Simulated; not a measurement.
**C₂H₆FNO₂: one molecule under many settings**

How do the results and run time of C₂H₆FNO₂ respond when the settings are drawn wide?

The runs use an electronic-structure code, Gaussian basis; the settings change from run to run.

### Step 1. The geometry

The geometry comes from an earlier relaxation with PBE0-D4 in a triple-zeta def2 set; it is a stationary point, not always the lowest conformer.

12 atoms, charge 0, spin multiplicity 1.

Atoms are counted from 1 here; the program's logs count them from 0.

Bond lengths: C1–N2 1.451 Å, C1–H7 1.090 Å, C1–H8 1.090 Å, C1–H9 1.096 Å, N2–C3 1.407 Å, N2–H10 1.010 Å, C3–O4 1.381 Å, C3–O5 1.373 Å, C3–F6 1.385 Å, O4–H11 0.963 Å, O5–H12 0.963 Å. Angles: N2–C1–H7 108.7°, N2–C1–H8 109.3°, N2–C1–H9 113.6°, H7–C1–H8 108.0°, H7–C1–H9 109.0°, H8–C1–H9 108.1°, C1–N2–C3 115.9°, C1–N2–H10 112.8°, C3–N2–H10 109.4°, N2–C3–O4 112.4°, N2–C3–O5 107.0°, N2–C3–F6 113.1°, O4–C3–O5 113.4°, O4–C3–F6 102.8°, O5–C3–F6 108.1°, C3–O4–H11 106.0°, C3–O5–H12 107.0°.

### Step 2. revPBE/def2-SVPD

This run has D3(BJ) with three-body dispersion, the search for lower states set to light.

Contents of in.yaml:

```yaml
crystal:
  periodic: [false, false, false]
  atoms:
    - {symbol: C, position_ang: [0.257265, -1.251817, 0.972928]}
    - {symbol: N, position_ang: [0.697953, -0.324749, -0.052288]}
    - {symbol: C, position_ang: [-0.194477, 0.718200, -0.362531]}
    - {symbol: O, position_ang: [-1.353891, 0.259523, -0.955750]}
    - {symbol: O, position_ang: [0.494300, 1.620485, -1.134726]}
    - {symbol: F, position_ang: [-0.664389, 1.381715, 0.758937]}
    - {symbol: H, position_ang: [0.974597, -2.070567, 1.036194]}
    - {symbol: H, position_ang: [-0.708385, -1.671360, 0.689623]}
    - {symbol: H, position_ang: [0.152029, -0.792862, 1.962314]}
    - {symbol: H, position_ang: [1.612494, 0.061587, 0.135918]}
    - {symbol: H, position_ang: [-1.074883, -0.320831, -1.671796]}
    - {symbol: H, position_ang: [-0.115610, 2.335476, -1.344922]}
basis:
  gaussian: {orbitals: def2-SVPD}
hamiltonian: {xc: {name: revPBE}, dispersion: d3bjatm}
scf: {lower_state_search: light}
```

Run with:

```sh
> dft run in.yaml --threads 4 --pin off --events-out ev --progress --plain --max-ram 10444MiB
```

What it wrote:

```text
Functional definition: revPBE
  name "revPBE"
  cite "Zhang & Yang, Phys. Rev. Lett. 80, 890 (1998) doi:10.1103/PhysRevLett.80.890"
  cite "Perdew, Burke & Ernzerhof, Phys. Rev. Lett. 77, 3865 (1996) doi:10.1103/PhysRevLett.77.3865"
  parameter kappa = 1.245
  parameter beta = 0.06672455060314922
  exchange = pbe_x(kappa = kappa, mu = beta*pi^2/3)
  correlation = pbe_c(beta = beta)
1452 factors; their error is unknown
mean field evaluation 1: about -10450.6879 eV, gradient 8.1e1 eV
mean field evaluation 2: about -10424.5620 eV, gradient 1.4e2 eV
mean field evaluation 4: about -10462.7458 eV, gradient 9.2e0 eV
mean field evaluation 8: about -10462.8850 eV, gradient 1.6e-1 eV
mean field evaluation 16: about -10462.7956 eV, gradient 4.9e-4 eV
mean field -10462.79556785 eV, -384.5006451811 hartree, gradient 1.3e-5 eV, S^2 0.000000; 0 other end points of the search recorded, 0 dependent functions left out
reference -10462.79562601 eV, -384.5006473184 hartree; 25, 25 occupied and 152, 152 virtual orbitals, 1452 factors
Total energy: -10463.35994807 eV, -384.5213857714 hartree
```

Run time: 1.4 s. Hardware: 4 threads of Arm Neoverse V2, shared host; peak memory 0.5 GiB.

### Step 3. B3LYP/def2-TZVPP

Options: atoms shaken by 0.03 Å, D3(BJ) with three-body dispersion.

Contents of in.yaml:

```yaml
crystal:
  periodic: [false, false, false]
  atoms:
    - {symbol: C, position_ang: [0.303194, -1.250563, 0.962865]}
    - {symbol: N, position_ang: [0.736681, -0.292999, -0.034107]}
    - {symbol: C, position_ang: [-0.208572, 0.659540, -0.365973]}
    - {symbol: O, position_ang: [-1.355044, 0.263001, -0.935118]}
    - {symbol: O, position_ang: [0.498120, 1.628089, -1.143766]}
    - {symbol: F, position_ang: [-0.648119, 1.381645, 0.728195]}
    - {symbol: H, position_ang: [0.917061, -2.043611, 1.003585]}
    - {symbol: H, position_ang: [-0.739927, -1.695438, 0.677775]}
    - {symbol: H, position_ang: [0.121028, -0.738908, 1.933903]}
    - {symbol: H, position_ang: [1.589811, 0.066032, 0.142951]}
    - {symbol: H, position_ang: [-1.100857, -0.311930, -1.698971]}
    - {symbol: H, position_ang: [-0.104090, 2.326951, -1.394698]}
basis:
  gaussian: {orbitals: def2-TZVPP}
hamiltonian: {xc: {name: B3LYP}, dispersion: d3bjatm}
output: {forces: true}
```

Launched as before.

What it wrote:

```text
Functional definition: B3LYP
  name "B3LYP"
  cite "Stephens, Devlin, Chabalowski & Frisch, J. Phys. Chem. 98, 11623 (1994) doi:10.1021/j100096a001"
  cite "Becke, Phys. Rev. A 38, 3098 (1988) doi:10.1103/PhysRevA.38.3098"
  cite "Lee, Yang & Parr, Phys. Rev. B 37, 785 (1988) doi:10.1103/PhysRevB.37.785"
  cite "Vosko, Wilk & Nusair, Can. J. Phys. 58, 1200 (1980) doi:10.1139/p80-159"
  parameter a0 = 0.2
  parameter ax = 0.72
  parameter ac = 0.81
  exchange = (1 - a0 - ax)*slater_x + ax*b88_x + a0*exact_x
  correlation = (1 - ac)*vwn_rpa_c + ac*lyp_c
1327 factors; their error is unknown
mean field evaluation 1: about -10465.1545 eV, gradient 8.4e1 eV
mean field evaluation 2: about -10455.0241 eV, gradient 1.1e2 eV
mean field evaluation 4: about -10477.1105 eV, gradient 5.3e0 eV
mean field evaluation 8: about -10477.1557 eV, gradient 5.9e-1 eV
mean field evaluation 16: about -10477.1561 eV, gradient 8.3e-5 eV
mean field -10477.15611305 eV, -385.0283854830 hartree, gradient 4.5e-5 eV, S^2 0.000000; 0 other end points of the search recorded, 0 dependent functions left out
the calculation of the forces begins
reference -10477.15636269 eV, -385.0283946572 hartree; 25, 25 occupied and 245, 245 virtual orbitals, 1327 factors
Total energy: -10477.51063632 eV, -385.0414139730 hartree
Atom 0 at     0.303194    -1.250563     0.962865 Å, force    -4.569643     2.098448     0.042273 eV/Å
Atom 1 at     0.736681    -0.292999    -0.034107 Å, force    -3.331515    -2.668138    -0.881653 eV/Å
Atom 2 at    -0.208572     0.659540    -0.365973 Å, force     1.639892     3.093720    -0.378646 eV/Å
Atom 3 at    -1.355044     0.263001    -0.935118 Å, force    -0.497353    -1.760738    -1.639356 eV/Å
Atom 4 at     0.498120     1.628089    -1.143766 Å, force     0.216849    -0.971990    -0.055801 eV/Å
Atom 5 at    -0.648119     1.381645     0.728195 Å, force    -0.459332     0.125358     1.016089 eV/Å
Atom 6 at     0.917061    -2.043611     1.003585 Å, force     2.423952    -2.554756     0.420175 eV/Å
Atom 7 at    -0.739927    -1.695438     0.677775 Å, force     1.789774     0.889149     0.282563 eV/Å
Atom 8 at     0.121028    -0.738908     1.933903 Å, force     0.372324    -0.632226    -0.264729 eV/Å
Atom 9 at     1.589811     0.066032     0.142951 Å, force     3.196029     1.620387     0.541643 eV/Å
Atom 10 at    -1.100857    -0.311930    -1.698971 Å, force    -0.436605     0.624858     0.849128 eV/Å
Atom 11 at    -0.104090     2.326951    -1.394698 Å, force    -0.344371     0.135927     0.068314 eV/Å
Dipole moment:     0.103109    -0.292274    -0.159279 e Å
```

Wall time 3.9 s (4 threads of Arm Neoverse V2, shared host); peak memory 0.76 GiB.

Largest force 5.029 eV/Å, dipole 1.67 D.

### Step 4. r2SCANh/aug-cc-pVDZ

Set apart from the defaults: charge +1, multiplicity 2, atoms shaken by 0.08 Å, D3(BJ) dispersion, high accuracy, the search for lower states set to light.

Contents of in.yaml:

```yaml
crystal:
  periodic: [false, false, false]
  atoms:
    - {symbol: C, position_ang: [0.212333, -1.246746, 1.068539]}
    - {symbol: N, position_ang: [0.600072, -0.267562, -0.055141]}
    - {symbol: C, position_ang: [-0.250631, 0.517971, -0.402249]}
    - {symbol: O, position_ang: [-1.354152, 0.229771, -0.968111]}
    - {symbol: O, position_ang: [0.499381, 1.507149, -1.081360]}
    - {symbol: F, position_ang: [-0.699896, 1.547378, 0.832761]}
    - {symbol: H, position_ang: [0.887567, -1.973158, 1.041752]}
    - {symbol: H, position_ang: [-0.688591, -1.635230, 0.669164]}
    - {symbol: H, position_ang: [0.158834, -0.877044, 2.008080]}
    - {symbol: H, position_ang: [1.632849, 0.043925, 0.169641]}
    - {symbol: H, position_ang: [-1.016968, -0.363760, -1.687877]}
    - {symbol: H, position_ang: [-0.153843, 2.293743, -1.291953]}
basis:
  gaussian: {orbitals: aug-cc-pVDZ}
total_charge: 1
magnetization: {spin_polarized: true, initial_magnetization: 1}
hamiltonian: {xc: {name: r2SCANh}, dispersion: d3bj}
accuracy: high
scf: {lower_state_search: light}
```

Same command.

What it wrote:

```text
Warning: the engine holds no damping parameters fitted to this dispersion correction and functional, so the run takes those fitted to r2scanh beside the three-body term, which d3bj leaves out (hamiltonian.dispersion, under Limitations)
Functional definition: r2SCANh
  name "r2SCANh"
  cite "Bursch, Neugebauer, Ehlert & Grimme, J. Chem. Phys. 156, 134105 (2022) doi:10.1063/5.0086040"
  cite "Furness, Kaplan, Ning, Perdew & Sun, J. Phys. Chem. Lett. 11, 8208 (2020) doi:10.1021/acs.jpclett.0c02405"
  cite "Furness, Kaplan, Ning, Perdew & Sun, J. Phys. Chem. Lett. 11, 9248 (2020) doi:10.1021/acs.jpclett.0c03077"
  parent r2scan
  parameter a = 0.1
  parameter k0 = 0.174
  parameter k1 = 0.065
  parameter a1 = 4.9479
  exchange = (1 - a)*r2scan_x(k0 = k0, k1 = k1, a1 = a1) + a*exact_x
  correlation = r2scan_c
3877 factors; integrals over basis functions are off by at most 3.2e-9 eV
mean field evaluation 1: about -10441.8024 eV, gradient 6.0e1 eV
mean field evaluation 2: about -10432.9332 eV, gradient 7.4e1 eV
mean field evaluation 4: about -10455.5089 eV, gradient 1.1e1 eV
mean field evaluation 8: about -10455.9713 eV, gradient 8.2e-1 eV
mean field evaluation 16: about -10456.0673 eV, gradient 1.9e-2 eV
mean field evaluation 32: about -10456.0673 eV, gradient 6.2e-7 eV
mean field -10456.06726861 eV, -384.2533847446 hartree, gradient 9.6e-8 eV, S^2 0.760993; 3 other end points of the search recorded, 0 dependent functions left out
reference -10456.06727494 eV, -384.2533849770 hartree; 25, 24 occupied and 167, 168 virtual orbitals, 3877 factors
Total energy: -10456.12710474 eV, -384.2555836817 hartree
```

Wall time 37 s (4 threads of Arm Neoverse V2, shared host); peak memory 1.7 GiB.

⟨S²⟩ 0.761.

### Step 5. CAM-B3LYP/pcseg-2

Set apart from the defaults: charge +1, multiplicity 2, atoms shaken by 0.15 Å.

Contents of in.yaml:

```yaml
crystal:
  periodic: [false, false, false]
  atoms:
    - {symbol: C, position_ang: [0.054624, -1.339182, 1.064811]}
    - {symbol: N, position_ang: [0.655593, -0.215194, -0.170540]}
    - {symbol: C, position_ang: [-0.531141, 0.553914, -0.267786]}
    - {symbol: O, position_ang: [-1.079385, 0.096920, -0.890933]}
    - {symbol: O, position_ang: [0.541721, 1.503005, -0.964935]}
    - {symbol: F, position_ang: [-0.538961, 1.495202, 0.803669]}
    - {symbol: H, position_ang: [1.031312, -1.859638, 0.844301]}
    - {symbol: H, position_ang: [-0.583847, -1.660898, 0.816294]}
    - {symbol: H, position_ang: [0.289659, -0.544490, 1.960586]}
    - {symbol: H, position_ang: [1.496639, 0.071075, -0.053291]}
    - {symbol: H, position_ang: [-0.937194, -0.131547, -1.705073]}
    - {symbol: H, position_ang: [-0.472233, 2.444129, -1.299452]}
basis:
  gaussian: {orbitals: pcseg-2}
total_charge: 1
magnetization: {spin_polarized: true, initial_magnetization: 1}
hamiltonian: {xc: {name: CAM-B3LYP}}
```

The command is unchanged.

What it wrote:

```text
Functional definition: CAM-B3LYP
  name "CAM-B3LYP"
  cite "Yanai, Tew & Handy, Chem. Phys. Lett. 393, 51 (2004) doi:10.1016/j.cplett.2004.06.011"
  cite "Iikura, Tsuneda, Yanai & Hirao, J. Chem. Phys. 115, 3540 (2001) doi:10.1063/1.1383587"
  cite "Becke, Phys. Rev. A 38, 3098 (1988) doi:10.1103/PhysRevA.38.3098"
  cite "Lee, Yang & Parr, Phys. Rev. B 37, 785 (1988) doi:10.1103/PhysRevB.37.785"
  cite "Vosko, Wilk & Nusair, Can. J. Phys. 58, 1200 (1980) doi:10.1139/p80-159"
  parameter alpha = 0.19
  parameter beta = 0.46
  parameter omega = 0.33/bohr
  parameter ac = 0.81
  # Exact exchange under (alpha + beta erf(omega r))/r, Becke's under what is left of 1/r.
  exchange = (1 - alpha - beta)*b88_x + beta*b88_x_sr(omega) + alpha*exact_x + beta*exact_x_lr(omega)
  correlation = (1 - ac)*vwn5_c + ac*lyp_c
1247 factors; their error is unknown
333 factors; integrals over basis functions are off by at most 1.1e-5 eV
mean field evaluation 1: about -10428.7773 eV, gradient 6.8e1 eV
mean field evaluation 2: about -10423.6083 eV, gradient 7.5e1 eV
mean field evaluation 4: about -10444.2209 eV, gradient 7.0e0 eV
mean field evaluation 8: about -10444.4236 eV, gradient 4.2e-1 eV
mean field evaluation 16: about -10444.4317 eV, gradient 5.8e-2 eV
mean field evaluation 32: about -10444.4326 eV, gradient 5.7e-4 eV
mean field -10444.43260373 eV, -383.8258186963 hartree, gradient 1.9e-5 eV, S^2 0.759586; 4 other end points of the search recorded, 0 dependent functions left out
reference -10444.43272793 eV, -383.8258232607 hartree; 25, 24 occupied and 239, 240 virtual orbitals, 1247 factors
Total energy: -10444.43272793 eV, -383.8258232607 hartree
```

Wall time 23 s (4 threads of Arm Neoverse V2, shared host); peak memory 1.3 GiB.

⟨S²⟩ 0.760.

### Step 6. SVWN5/cc-pVTZ

Set apart from the defaults: coordinates scaled by 1.12, relativity set to scalar.

Contents of in.yaml:

```yaml
crystal:
  periodic: [false, false, false]
  atoms:
    - {symbol: C, position_ang: [0.288136, -1.402035, 1.089680]}
    - {symbol: N, position_ang: [0.781708, -0.363719, -0.058563]}
    - {symbol: C, position_ang: [-0.217814, 0.804384, -0.406035]}
    - {symbol: O, position_ang: [-1.516358, 0.290666, -1.070440]}
    - {symbol: O, position_ang: [0.553616, 1.814943, -1.270893]}
    - {symbol: F, position_ang: [-0.744116, 1.547521, 0.850009]}
    - {symbol: H, position_ang: [1.091548, -2.319035, 1.160537]}
    - {symbol: H, position_ang: [-0.793392, -1.871923, 0.772377]}
    - {symbol: H, position_ang: [0.170272, -0.888005, 2.197791]}
    - {symbol: H, position_ang: [1.805993, 0.068978, 0.152228]}
    - {symbol: H, position_ang: [-1.203869, -0.359331, -1.872412]}
    - {symbol: H, position_ang: [-0.129483, 2.615733, -1.506313]}
basis:
  gaussian: {orbitals: cc-pVTZ}
hamiltonian: {xc: {name: SVWN5}, pseudopotentials: {relativity: scalar}}
output: {forces: true}
```

The command is unchanged.

What it wrote:

```text
Functional definition: SVWN5
  name "SVWN5"
  cite "Dirac, Proc. Camb. Phil. Soc. 26, 376 (1930) doi:10.1017/S0305004100016108"
  cite "Slater, Phys. Rev. 81, 385 (1951) doi:10.1103/PhysRev.81.385"
  cite "Vosko, Wilk & Nusair, Can. J. Phys. 58, 1200 (1980) doi:10.1139/p80-159"
  exchange = slater_x
  correlation = vwn5_c
1343 factors; their error is unknown
mean field evaluation 1: about -10389.7913 eV, gradient 8.3e1 eV
mean field evaluation 2: about -10342.8377 eV, gradient 1.7e2 eV
mean field evaluation 4: about -10401.9856 eV, gradient 1.3e1 eV
mean field evaluation 8: about -10402.2287 eV, gradient 2.1e-1 eV
mean field evaluation 16: about -10402.1783 eV, gradient 1.0e-2 eV
mean field -10402.17833082 eV, -382.2730028078 hartree, gradient 7.0e-6 eV, S^2 0.000000; 0 other end points of the search recorded, 0 dependent functions left out
the calculation of the forces begins
reference -10402.17836728 eV, -382.2730041479 hartree; 25, 25 occupied and 239, 239 virtual orbitals, 1343 factors
Total energy: -10402.17836728 eV, -382.2730041479 hartree
Relativity: scalar
Atom 0 at     0.288136    -1.402035     1.089680 Å, force    -0.083260     0.461234    -0.186853 eV/Å
Atom 1 at     0.781708    -0.363719    -0.058563 Å, force    -1.026717     1.836817     1.266242 eV/Å
Atom 2 at    -0.217814     0.804384    -0.406035 Å, force     0.263954    -0.183940    -0.197848 eV/Å
Atom 3 at    -1.516358     0.290666    -1.070440 Å, force     4.282576    -0.357776    -0.225945 eV/Å
Atom 4 at     0.553616     1.814943    -1.270893 Å, force    -3.924928    -0.681544     1.813683 eV/Å
Atom 5 at    -0.744116     1.547521     0.850009 Å, force     1.175998    -1.940912    -3.375113 eV/Å
Atom 6 at     1.091548    -2.319035     1.160537 Å, force    -1.755585     2.290713    -0.352285 eV/Å
Atom 7 at    -0.793392    -1.871923     0.772377 Å, force     2.542146     1.285737     0.545075 eV/Å
Atom 8 at     0.170272    -0.888005     2.197791 Å, force     0.297556    -1.056332    -2.637877 eV/Å
Atom 9 at     1.805993     0.068978     0.152228 Å, force    -3.100763    -1.001069    -0.353962 eV/Å
Atom 10 at    -1.203869    -0.359331    -1.872412 Å, force    -0.517635     2.141601     2.690637 eV/Å
Atom 11 at    -0.129483     2.615733    -1.506313 Å, force     1.846658    -2.794530     1.014245 eV/Å
Dipole moment:     0.200672    -0.266450    -0.161083 e Å
```

Run time: 1.7 s. Hardware: 4 threads of Arm Neoverse V2, shared host; peak memory 0.5 GiB.

Largest force 4.377 eV/Å, dipole 1.78 D.

### Step 7. HF/cc-pVDZ

Set apart from the defaults: multiplicity 3, density fitting with cc-pVTZ-jkfit.

Contents of in.yaml:

```yaml
crystal:
  periodic: [false, false, false]
  atoms:
    - {symbol: C, position_ang: [0.257265, -1.251817, 0.972928]}
    - {symbol: N, position_ang: [0.697953, -0.324749, -0.052288]}
    - {symbol: C, position_ang: [-0.194477, 0.718200, -0.362531]}
    - {symbol: O, position_ang: [-1.353891, 0.259523, -0.955750]}
    - {symbol: O, position_ang: [0.494300, 1.620485, -1.134726]}
    - {symbol: F, position_ang: [-0.664389, 1.381715, 0.758937]}
    - {symbol: H, position_ang: [0.974597, -2.070567, 1.036194]}
    - {symbol: H, position_ang: [-0.708385, -1.671360, 0.689623]}
    - {symbol: H, position_ang: [0.152029, -0.792862, 1.962314]}
    - {symbol: H, position_ang: [1.612494, 0.061587, 0.135918]}
    - {symbol: H, position_ang: [-1.074883, -0.320831, -1.671796]}
    - {symbol: H, position_ang: [-0.115610, 2.335476, -1.344922]}
basis:
  gaussian: {orbitals: cc-pVDZ, fitting: {mean_field: cc-pVTZ-jkfit}}
magnetization: {spin_polarized: true, initial_magnetization: 2}
hamiltonian: {xc: {name: HF}}
output: {forces: true}
```

The command is unchanged.

What it wrote:

```text
Functional definition: HF
  name "HF"
  cite "Fock, Z. Phys. 61, 126 (1930) doi:10.1007/BF01340294"
  parent pbe
  exchange = exact_x
  correlation = 0
654 factors; integrals over basis functions are off by at most 1.5e-1 eV
mean field evaluation 1: about -10404.8066 eV, gradient 3.6e1 eV
mean field evaluation 2: about -10409.0974 eV, gradient 2.1e1 eV
mean field evaluation 4: about -10411.1827 eV, gradient 2.2e0 eV
mean field evaluation 8: about -10411.5434 eV, gradient 2.6e-1 eV
mean field evaluation 16: about -10410.1142 eV, gradient 3.4e0 eV
mean field evaluation 32: about -10409.7663 eV, gradient 4.0e0 eV
mean field evaluation 64: about -10409.5991 eV, gradient 5.7e0 eV
mean field -10411.54761071 eV, -382.6173174932 hartree, gradient 2.3e-5 eV, S^2 2.011936; 1 other end points of the search recorded, 0 dependent functions left out
the calculation of the forces begins
reference -10411.54761071 eV, -382.6173174932 hartree; 26, 24 occupied and 88, 90 virtual orbitals, 654 factors
Total energy: -10411.54761071 eV, -382.6173174932 hartree
Atom 0 at     0.257265    -1.251817     0.972928 Å, force    -0.683665    -1.823947    -0.848332 eV/Å
Atom 1 at     0.697953    -0.324749    -0.052288 Å, force    -5.769845    -1.222436     2.728261 eV/Å
Atom 2 at    -0.194477     0.718200    -0.362531 Å, force    -2.331012     3.111203    -1.634521 eV/Å
Atom 3 at    -1.353891     0.259523    -0.955750 Å, force     1.188196    -0.343665    -0.323225 eV/Å
Atom 4 at     0.494300     1.620485    -1.134726 Å, force    -1.278122    -0.595925     0.493558 eV/Å
Atom 5 at    -0.664389     1.381715     0.758937 Å, force     1.196239    -1.566641    -1.176591 eV/Å
Atom 6 at     0.974597    -2.070567     1.036194 Å, force     0.325443     0.325829    -0.007488 eV/Å
Atom 7 at    -0.708385    -1.671360     0.689623 Å, force     0.030286     0.121578     0.084430 eV/Å
Atom 8 at     0.152029    -0.792862     1.962314 Å, force     0.454047     0.586125    -0.494637 eV/Å
Atom 9 at     1.612494     0.061587     0.135918 Å, force     6.916218     1.444778     0.714930 eV/Å
Atom 10 at    -1.074883    -0.320831    -1.671796 Å, force    -0.488402     0.485639     0.319843 eV/Å
Atom 11 at    -0.115610     2.335476    -1.344922 Å, force     0.440617    -0.522539     0.143773 eV/Å
Dipole moment:    -0.832359    -0.449172    -0.335988 e Å
```

Wall time 2.4 s (4 threads of Arm Neoverse V2, shared host); peak memory 0.5 GiB.

Largest force 7.102 eV/Å, dipole 4.82 D, ⟨S²⟩ 2.012.

(Continued in part 2 of 2.)
